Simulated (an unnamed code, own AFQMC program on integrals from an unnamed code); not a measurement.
**SiH3O2 (doublet): AFQMC on the coupled-cluster ladder as a fragment species, def2-TZVP**

Aim: compute SiH3O2 (doublet) with auxiliary-field quantum Monte Carlo on the same integrals as coupled cluster, and set the energies side by side.

The runs use the unnamed code, Gaussian basis, and an in-house AFQMC program on its integrals; all values are calculated; def2-TZVP, frozen cores.

To be run: PBE (unrestricted); CCSD(T) on UHF; r2SCAN (unrestricted); PBE0 (unrestricted); B3LYP (unrestricted); wB97M-V (unrestricted); B2PLYP (unrestricted); Phaseless AFQMC, CISD trial on UHF.

## Step 1: The geometry

The geometry is a PBE0/def2-SVP stationary point (not a proven minimum).

6 atoms, charge 0, spin multiplicity 2.

Atoms are counted from 1 here; the program's logs count them from 0.

Bond lengths: O1–Si2 1.660 Å, O1–H4 0.962 Å, Si2–O3 1.671 Å, Si2–H5 1.502 Å, O3–H6 0.962 Å. Angles: Si2–O1–H4 116.2°, O1–Si2–O3 107.7°, O1–Si2–H5 104.2°, O3–Si2–H5 112.5°, Si2–O3–H6 116.2°.

## Step 2: PBE (unrestricted)

Contents of in.yaml:

```yaml
crystal:
  periodic: [false, false, false]
  atoms:
    - {symbol: O, position_ang: [0.031118, 1.659428, -0.207137]}
    - {symbol: Si, position_ang: [-0.153116, 0.080193, 0.269655]}
    - {symbol: O, position_ang: [-1.220807, -0.648833, -0.789337]}
    - {symbol: H, position_ang: [0.257798, 1.800007, -1.131873]}
    - {symbol: H, position_ang: [-0.703000, 0.177249, 1.664091]}
    - {symbol: H, position_ang: [-1.170794, -1.607545, -0.849300]}
basis:
  gaussian: {orbitals: def2-TZVP}
magnetization: {spin_polarized: true, initial_magnetization: 1}
hamiltonian: {xc: {name: PBE}}
output: {orbitals: {seedname: orbitals}}
```

Launch:

```sh
dft run in.yaml --threads 1 --pin off --events-out ev --progress --plain --max-ram 8192MiB --backend cpu
```

What it wrote:

```text
Functional definition: PBE
  name "PBE"
  cite "Perdew, Burke & Ernzerhof, Phys. Rev. Lett. 77, 3865 (1996) doi:10.1103/PhysRevLett.77.3865"
  parent pbe
  parameter kappa = 0.804
  parameter beta = 0.06672455060314922
  exchange = pbe_x(kappa = kappa, mu = beta*pi^2/3)
  correlation = pbe_c(beta = beta)
686 factors; their error is unknown
mean field evaluation 1: about -12003.8438 eV, gradient 6.0e1 eV
mean field evaluation 2: about -11937.0288 eV, gradient 1.4e2 eV
mean field evaluation 4: about -12015.1076 eV, gradient 6.1e0 eV
mean field evaluation 8: about -12015.2746 eV, gradient 1.4e-1 eV
mean field evaluation 16: about -12015.2642 eV, gradient 6.0e-5 eV
mean field -12015.26415782 eV, -441.5528135613 hartree, gradient 6.0e-5 eV, S^2 0.751759; 0 other end points of the search recorded, 0 dependent functions left out
reference -12015.26419296 eV, -441.5528148526 hartree; 17, 16 occupied and 100, 101 virtual orbitals, 686 factors
Total energy: -12015.26419296 eV, -441.5528148526 hartree
```

It took 2.2 s on 1 thread of AMD EPYC 7R13 (Zen 3), shared host; peak memory 3.6 GiB.

From the report: ⟨S²⟩ of the determinant 0.752 (pure doublet: 0.75).

## Step 3: CCSD(T) on UHF

in.yaml: that of step 2 with these lines changed.

```diff
@@ -12,3 +12,2 @@
 magnetization: {spin_polarized: true, initial_magnetization: 1}
-hamiltonian: {xc: {name: PBE}}
-output: {orbitals: {seedname: orbitals}}
+correlation: {method: ccsd_t, electrons: outside_noble_gas, hamiltonian_folder: ham}
```

Launch:

```sh
dft run in.yaml --threads 1 --pin off --events-out ev --progress --plain --max-ram 24576MiB --backend cuda --devices 0, --max-vram 18GiB
```

What it wrote:

```text
Functional definition: HF
  name "HF"
  cite "Fock, Z. Phys. 61, 126 (1930) doi:10.1007/BF01340294"
  parent pbe
  exchange = exact_x
  correlation = 0
774 factors; integrals over basis functions are off by at most 1.6e-3 eV
mean field evaluation 1: about -11983.2720 eV, gradient 3.4e1 eV
mean field evaluation 2: about -11983.2851 eV, gradient 3.4e1 eV
mean field evaluation 4: about -11987.5766 eV, gradient 2.6e0 eV
mean field evaluation 8: about -11987.6737 eV, gradient 1.7e-1 eV
mean field evaluation 16: about -11985.9071 eV, gradient 2.3e1 eV
mean field -11987.67428447 eV, -440.5389044167 hartree, gradient 2.5e-6 eV, S^2 0.754886; 0 other end points of the search recorded, 0 dependent functions left out
7 core orbitals not correlated: weight in the atoms' cores, before any rotation towards them, 1.000 or more for the frozen orbitals, at most 0.000 for the correlated occupied ones
reference -11987.67428447 eV, -440.5389044167 hartree; 10, 9 occupied and 100, 101 virtual orbitals, 774 factors
second order -15.64037267 eV of doubles, -0.00000000 eV of singles
cycle   1  -15.62825454 eV  change    1.2e-2 eV  update   8.6e-2
cycle   2  -15.99716611 eV  change   -3.7e-1 eV  update   2.6e-2
cycle   3  -16.09321617 eV  change   -9.6e-2 eV  update   1.5e-2
cycle   4  -16.08401984 eV  change    9.2e-3 eV  update   4.7e-3
cycle   5  -16.08276766 eV  change    1.3e-3 eV  update   2.5e-3
cycle   6  -16.08367687 eV  change   -9.1e-4 eV  update   8.3e-4
cycle   7  -16.08358960 eV  change    8.7e-5 eV  update   3.6e-4
cycle   8  -16.08362653 eV  change   -3.7e-5 eV  update   1.3e-4
cycle   9  -16.08365783 eV  change   -3.1e-5 eV  update   6.0e-5
cycle  10  -16.08363477 eV  change    2.3e-5 eV  update   2.5e-5
cycle  11  -16.08364832 eV  change   -1.4e-5 eV  update   1.1e-5
perturbative correction -0.55006288 eV, -0.0202144380 hartree
Total energy: -12004.30799566 eV, -441.1501820284 hartree
```

Run time: 6 s. Hardware: 1 × NVIDIA H100 80GB HBM3 with 1 thread of AMD EPYC 7R13 (Zen 3), shared host; peak host memory 3.6 GiB.

From the report: ⟨S²⟩ of the determinant 0.755 (pure doublet: 0.75); correlation -16.6337 eV; T1 0.015; largest double amplitude 0.02.

This run also writes the integrals to the folder ham.

## Step 4: r2SCAN (unrestricted)

in.yaml: that of step 3 with these lines changed.

```diff
@@ -12,2 +12,2 @@
 magnetization: {spin_polarized: true, initial_magnetization: 1}
-correlation: {method: ccsd_t, electrons: outside_noble_gas, hamiltonian_folder: ham}
+hamiltonian: {xc: {name: r2SCAN}}
```

Launch:

```sh
dft run in.yaml --threads 1 --pin off --events-out ev --progress --plain --max-ram 8192MiB --backend cpu
```

What it wrote:

```text
Functional definition: r2SCAN
  name "r2SCAN"
  cite "Furness, Kaplan, Ning, Perdew & Sun, J. Phys. Chem. Lett. 11, 8208 (2020) doi:10.1021/acs.jpclett.0c02405"
  cite "Furness, Kaplan, Ning, Perdew & Sun, J. Phys. Chem. Lett. 11, 9248 (2020) doi:10.1021/acs.jpclett.0c03077"
  parent r2scan
  parameter k0 = 0.174
  parameter k1 = 0.065
  parameter a1 = 4.9479
  exchange = r2scan_x(k0 = k0, k1 = k1, a1 = a1)
  correlation = r2scan_c
686 factors; their error is unknown
mean field evaluation 1: about -12011.3516 eV, gradient 5.5e1 eV
mean field evaluation 2: about -11971.7242 eV, gradient 1.1e2 eV
mean field evaluation 4: about -12021.0142 eV, gradient 3.2e0 eV
mean field evaluation 8: about -12021.0495 eV, gradient 2.0e-1 eV
mean field evaluation 16: about -12021.0496 eV, gradient 6.7e-5 eV
mean field -12021.04963767 eV, -441.7654260242 hartree, gradient 6.7e-5 eV, S^2 0.753169; 0 other end points of the search recorded, 0 dependent functions left out
reference -12021.04964975 eV, -441.7654264681 hartree; 17, 16 occupied and 100, 101 virtual orbitals, 686 factors
Total energy: -12021.04964975 eV, -441.7654264681 hartree
```

Wall time 4.5 s (1 thread of AMD EPYC 7R13 (Zen 3), shared host); peak memory 3.6 GiB.

From the report: ⟨S²⟩ of the determinant 0.753 (pure doublet: 0.75).

## Step 5: PBE0 (unrestricted)

in.yaml: that of step 4 with these lines changed.

```diff
@@ -12,2 +12,3 @@
 magnetization: {spin_polarized: true, initial_magnetization: 1}
-hamiltonian: {xc: {name: r2SCAN}}
+hamiltonian: {xc: {name: PBE0}}
+output: {orbitals: {seedname: orbitals}}
```

The command is unchanged.

What it wrote:

```text
Functional definition: PBE0
  name "PBE0"
  cite "Adamo & Barone, J. Chem. Phys. 110, 6158 (1999) doi:10.1063/1.478522"
  cite "Perdew, Burke & Ernzerhof, Phys. Rev. Lett. 77, 3865 (1996) doi:10.1103/PhysRevLett.77.3865"
  parent pbe
  parameter a = 0.25
  parameter kappa = 0.804
  parameter beta = 0.06672455060314922
  exchange = (1 - a)*pbe_x(kappa = kappa, mu = beta*pi^2/3) + a*exact_x
  correlation = pbe_c(beta = beta)
702 factors; their error is unknown
mean field evaluation 1: about -12007.8527 eV, gradient 5.0e1 eV
mean field evaluation 2: about -11989.8075 eV, gradient 8.5e1 eV
mean field evaluation 4: about -12015.9174 eV, gradient 1.4e0 eV
mean field evaluation 8: about -12015.9259 eV, gradient 7.7e-2 eV
mean field evaluation 16: about -12015.9679 eV, gradient 3.8e-5 eV
mean field -12015.96788322 eV, -441.5786749929 hartree, gradient 3.8e-5 eV, S^2 0.752267; 0 other end points of the search recorded, 0 dependent functions left out
reference -12015.96790921 eV, -441.5786759479 hartree; 17, 16 occupied and 100, 101 virtual orbitals, 702 factors
Total energy: -12015.96790921 eV, -441.5786759479 hartree
```

Run time: 2.7 s. Hardware: 1 thread of AMD EPYC 7R13 (Zen 3), shared host; peak memory 3.6 GiB.

From the report: ⟨S²⟩ of the determinant 0.752 (pure doublet: 0.75).

## Step 6: B3LYP (unrestricted)

in.yaml: that of step 5 with these lines changed.

```diff
@@ -12,3 +12,2 @@
 magnetization: {spin_polarized: true, initial_magnetization: 1}
-hamiltonian: {xc: {name: PBE0}}
-output: {orbitals: {seedname: orbitals}}
+hamiltonian: {xc: {name: B3LYP}}
```

Launched as before.

What it wrote:

```text
Functional definition: B3LYP
  name "B3LYP"
  cite "Stephens, Devlin, Chabalowski & Frisch, J. Phys. Chem. 98, 11623 (1994) doi:10.1021/j100096a001"
  cite "Becke, Phys. Rev. A 38, 3098 (1988) doi:10.1103/PhysRevA.38.3098"
  cite "Lee, Yang & Parr, Phys. Rev. B 37, 785 (1988) doi:10.1103/PhysRevB.37.785"
  cite "Vosko, Wilk & Nusair, Can. J. Phys. 58, 1200 (1980) doi:10.1139/p80-159"
  parameter a0 = 0.2
  parameter ax = 0.72
  parameter ac = 0.81
  exchange = (1 - a0 - ax)*slater_x + ax*b88_x + a0*exact_x
  correlation = (1 - ac)*vwn_rpa_c + ac*lyp_c
695 factors; their error is unknown
mean field evaluation 1: about -12014.7149 eV, gradient 5.5e1 eV
mean field evaluation 2: about -11985.7443 eV, gradient 1.0e2 eV
mean field evaluation 4: about -12024.2801 eV, gradient 1.9e0 eV
mean field evaluation 8: about -12024.3290 eV, gradient 1.8e-1 eV
mean field evaluation 16: about -12024.3291 eV, gradient 3.6e-5 eV
mean field -12024.32911784 eV, -441.8859446976 hartree, gradient 3.6e-5 eV, S^2 0.752065; 0 other end points of the search recorded, 0 dependent functions left out
reference -12024.32932977 eV, -441.8859524858 hartree; 17, 16 occupied and 100, 101 virtual orbitals, 695 factors
Total energy: -12024.32932977 eV, -441.8859524858 hartree
```

Wall time 3 s (1 thread of AMD EPYC 7R13 (Zen 3), shared host); peak memory 3.6 GiB.

From the report: ⟨S²⟩ of the determinant 0.752 (pure doublet: 0.75).

## Step 7: wB97M-V (unrestricted)

in.yaml: that of step 6 with these lines changed.

```diff
@@ -12,2 +12,3 @@
 magnetization: {spin_polarized: true, initial_magnetization: 1}
-hamiltonian: {xc: {name: B3LYP}}
+hamiltonian: {xc: {name: wB97M-V}}
+output: {orbitals: {seedname: orbitals}}
```

The command is unchanged.

What it wrote:

```text
Functional definition: wB97M-V
  name "wB97M-V"
  cite "Mardirossian & Head-Gordon, J. Chem. Phys. 144, 214110 (2016) doi:10.1063/1.4952647"
  cite "Becke, J. Chem. Phys. 107, 8554 (1997) doi:10.1063/1.475007"
  cite "Vydrov & Van Voorhis, J. Chem. Phys. 133, 244103 (2010) doi:10.1063/1.3521275"
  # Of w^i u^j: cxij and so on, Table III.
  parameter omega = 0.3/bohr
  parameter cx = 0.15
  parameter cx01 = 1.007
  parameter cx10 = 0.259
  parameter css00 = 0.443
  parameter css04 = -1.437
  parameter css10 = -4.535
  parameter css20 = -3.390
  parameter css43 = 4.278
  parameter cos00 = 1.000
  parameter cos10 = 1.358
  parameter cos20 = 2.924
  parameter cos21 = -8.812
  parameter cos60 = -1.390
  parameter cos61 = 9.142
  parameter b = 6.0
  parameter c = 0.01
  gx(w, u) = 1 - cx + cx01*u + cx10*w
  gss(w, u) = css00 + css04*u^4 + css10*w + css20*w^2 + css43*w^4*u^3
  gos(w, u) = cos00 + cos10*w + (cos20 + cos21*u)*w^2 + (cos60 + cos61*u)*w^6
  exchange = spin_sum(e_x_unif_sr(omega)*gx(b97_w, b97_u_x)) + cx*exact_x_sr(omega) + exact_x_lr(omega)
  correlation = spin_sum(e_c_pw_mod_same_spin*gss(b97_w, b97_u_same))
      + integral(e_c_pw_mod_opposite_spin*gos(b97_w_opposite, b97_u_opposite)) + vv10(b, c)
686 factors; their error is unknown
169 factors; integrals over basis functions are off by at most 1.0e-5 eV
mean field evaluation 1: about -12015.0782 eV, gradient 4.5e1 eV
mean field evaluation 2: about -12012.4812 eV, gradient 5.4e1 eV
mean field evaluation 4: about -12021.7396 eV, gradient 6.6e-1 eV
mean field evaluation 8: about -12021.7507 eV, gradient 5.8e-2 eV
mean field evaluation 16: about -12021.7716 eV, gradient 1.3e-4 eV
mean field -12021.77155596 eV, -441.7919560321 hartree, gradient 6.0e-5 eV, S^2 0.751527; 0 other end points of the search recorded, 0 dependent functions left out
reference -12021.77159516 eV, -441.7919574725 hartree; 17, 16 occupied and 100, 101 virtual orbitals, 686 factors
Total energy: -12021.77159516 eV, -441.7919574725 hartree
```

Wall time 10 s (1 thread of AMD EPYC 7R13 (Zen 3), shared host); peak memory 3.6 GiB.

From the report: ⟨S²⟩ of the determinant 0.752 (pure doublet: 0.75).

## Step 8: B2PLYP (unrestricted)

in.yaml: that of step 7 with these lines changed.

```diff
@@ -12,3 +12,3 @@
 magnetization: {spin_polarized: true, initial_magnetization: 1}
-hamiltonian: {xc: {name: wB97M-V}}
-output: {orbitals: {seedname: orbitals}}
+hamiltonian: {xc: {name: B2PLYP}}
+correlation: {electrons: outside_noble_gas}
```

The command is unchanged.

What it wrote:

```text
Functional definition: B2PLYP
  name "B2PLYP"
  cite "Grimme, J. Chem. Phys. 124, 034108 (2006) doi:10.1063/1.2148954"
  cite "Becke, Phys. Rev. A 38, 3098 (1988) doi:10.1103/PhysRevA.38.3098"
  cite "Lee, Yang & Parr, Phys. Rev. B 37, 785 (1988) doi:10.1103/PhysRevB.37.785"
  parameter a = 0.53
  parameter c = 0.27
  exchange = (1 - a)*b88_x + a*exact_x
  correlation = (1 - c)*lyp_c + c*(mp2_os + mp2_ss)
774 factors; integrals over basis functions are off by at most 1.6e-3 eV
mean field evaluation 1: about -12006.1794 eV, gradient 4.4e1 eV
mean field evaluation 2: about -12006.2634 eV, gradient 4.4e1 eV
mean field evaluation 4: about -12012.5935 eV, gradient 2.4e0 eV
mean field evaluation 8: about -12012.6467 eV, gradient 3.0e-1 eV
mean field evaluation 16: about -12012.6476 eV, gradient 3.1e-4 eV
mean field -12012.64763387 eV, -441.4566580798 hartree, gradient 6.5e-6 eV, S^2 0.753563; 0 other end points of the search recorded, 0 dependent functions left out
7 core orbitals not correlated: weight in the atoms' cores, before any rotation towards them, 1.000 or more for the frozen orbitals, at most 0.000 for the correlated occupied ones
reference -12012.64776634 eV, -441.4566629479 hartree; 10, 9 occupied and 100, 101 virtual orbitals, 774 factors
second order -18.91052809 eV of doubles, -0.00000000 eV of singles
Total energy: -12017.75360892 eV, -441.6442992020 hartree
```

Run time: 4.1 s. Hardware: 1 thread of AMD EPYC 7R13 (Zen 3), shared host; peak memory 3.6 GiB.

From the report: ⟨S²⟩ of the determinant 0.754 (pure doublet: 0.75).

## Step 9: Phaseless AFQMC, CISD trial on UHF

It reads the integrals that the CCSD(T) run on this determinant wrote.

Launch:

```sh
afqmc ham --method phaseless --trial cisd --walkers 1100 --populations 20 --least-time 60 --time-step 0.005 --steps-per-block 50 --equilibration-blocks 28 --max-blocks 4000 --target-error 0.00026 --factor-cut 1e-05 --start spin_pure --seed 8329 --release-times 0.24,0.51,0.99,1.5 --release-step 0.03 --release-every 4 --taylor-order 6
```

What it wrote:

```text
orbitals 110  electrons 10 9  factors 771 of 774
reference energy -440.53890442 Eh
CCSD correlation -0.59106352 Eh in 14 cycles, weight of the determinant in the CISD state 0.8498
energy of the start -441.129631 Eh
 block  time / (1/Eh)  mean weight  energy / Eh
     1     0.250  1.0008  -441.121488
     2     0.500  0.9992  -441.132246
     3     0.750  0.9986  -441.139462
     4     1.000  1.0006  -441.139455
     5     1.250  1.0009  -441.147539
     6     1.500  1.0006  -441.149723
     7     1.750  1.0007  -441.150429
     8     2.000  0.9984  -441.151089
     9     2.250  1.0001  -441.152052
    10     2.500  1.0012  -441.152176
    13     3.250  1.0007  -441.148601
    16     4.000  1.0001  -441.147046
    19     4.750  0.9998  -441.151254
    22     5.500  0.9998  -441.151569
    25     6.250  1.0006  -441.152227
    28     7.000  0.9999  -441.149944
    31     7.750  1.0004  -441.149092
    34     8.500  1.0009  -441.152631
    37     9.250  0.9994  -441.152748
    40    10.000  1.0010  -441.149244
    43    10.750  0.9999  -441.151569
    46    11.500  1.0000  -441.149362
    49    12.250  0.9999  -441.154126
    52    13.000  1.0011  -441.151958
    55    13.750  0.9999  -441.147087
    58    14.500  1.0010  -441.150724
    61    15.250  0.9998  -441.150474
    64    16.000  0.9990  -441.151512
    67    16.750  0.9991  -441.153544
    70    17.500  1.0000  -441.148792
    73    18.250  0.9998  -441.148234
    76    19.000  0.9994  -441.149962
    79    19.750  0.9992  -441.154272
    82    20.500  1.0002  -441.153570
    85    21.250  1.0006  -441.159687
    88    22.000  0.9999  -441.151310
    91    22.750  0.9991  -441.155712
    94    23.500  0.9995  -441.153694
    97    24.250  0.9994  -441.151073
   100    25.000  1.0000  -441.150948
   103    25.750  0.9996  -441.151219
   106    26.500  0.9993  -441.152369
   109    27.250  0.9998  -441.149414
   112    28.000  1.0009  -441.155133
   115    28.750  0.9998  -441.149875
   118    29.500  1.0003  -441.146193
   121    30.250  1.0000  -441.153139
   124    31.000  0.9992  -441.153775
   127    31.750  0.9999  -441.155162
   130    32.500  1.0003  -441.148086
   133    33.250  1.0010  -441.151356
   136    34.000  1.0012  -441.158342
error from the spread of 20 populations
released: time / (1/Eh)  energy / Eh  error  mean overlap
  0.24  -441.152184  0.000462  0.9898
  0.51  -441.151588  0.000464  0.9932
  0.99  -441.152190  0.000574  0.9837
  1.50  -441.151231  0.000694  0.9837
energy -441.151965 +/- 0.000445 Eh
```

Hardware: 1 × NVIDIA H100 80GB HBM3 with 2 threads of AMD EPYC 7R13 (Zen 3), shared host.

Energy -12004.3565 ± 0.0121 eV. Caveats: constraint bias not in the error; error above the target.

## Step 10: AFQMC on the ladder

On the UHF determinant, counted from CCSD(T) (a yardstick, not exact):

```tsv
level	energy (eV)	from CCSD(T) (kJ/mol)	statistical error (kJ/mol)
HF	-11987.6743	+1604.9	
MP2	-12003.3147	+95.8	
CCSD	-12003.7579	+53.1	
CCSD(T)	-12004.3080	0.0	
Phaseless AFQMC, CISD trial, step 0.005, 1100 walkers	-12004.3565	-4.7	1.2
```

The functionals' totals stand on their own zeros and serve differences with other points: PBE -12015.264 eV; r2SCAN -12021.050 eV; PBE0 -12015.968 eV; B3LYP -12024.329 eV; wB97M-V -12021.772 eV; B2PLYP -12017.754 eV.

## Step 11: Summary of results

| quantity | value |
| --- | --- |
| Phaseless AFQMC, CISD trial on UHF from CCSD(T) | -4.7 ± 1.2 kJ/mol |

On UHF the phaseless walk with the CISD trial lies -4.7 kJ/mol from CCSD(T), 4 times its error bar. Error bars are statistical and leave out the constraint, the time step and what remains of the start.
